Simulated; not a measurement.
GeRh in space group Pnma (No. 62; Ge on 4c, Rh on 4c), r²SCAN (plane waves, PAW), all energies at zero smearing, with the estimated change up to a 700 eV cutoff added, with one set of potentials and settings (totals compare only within such a set). Cell of 8 atoms (4 Ge, 4 Rh): -42877.200 eV.

```
element             reference phase  E (eV/atom)
-------  --------------------------  -----------
Ge       Fd-3m, 2 atoms in the cell   -4302.9041
Rh       Fm-3m, 1 atoms in the cell   -6415.2735
```

Formation energy per atom, worked out: (-42877.200 − 4×(-4302.9041) − 4×(-6415.2735))/8 = -0.561 eV/atom (-54 kJ per mol of atoms), at 0 K, without zero-point energy or fitted corrections.

Measured, for comparison: ΔH_f (eV/atom) -0.59 [room temperature; 298 K; as given in Amanda Wang, Ryan Kingsbury, Matthew McDermott et al., Scientific Reports (2021), doi:10.1038/s41598-021-94550-5] against -0.56. The calculation is for a static lattice.

The workflow started from a Materials Project entry (that database holds measured and hypothetical structures alike); the Crystallography Open Database files this formula in space group No. 62, but the cells were not matched. Its standing as an ambient phase is unchecked. The r²SCAN relaxation kept the symmetry of its start; whether a distortion lowers the energy is not shown. The run is not spin-polarised. The references are the lowest solids computed at this level, not always the standard phases.

Potentials: the later of the program's two PAW sets.
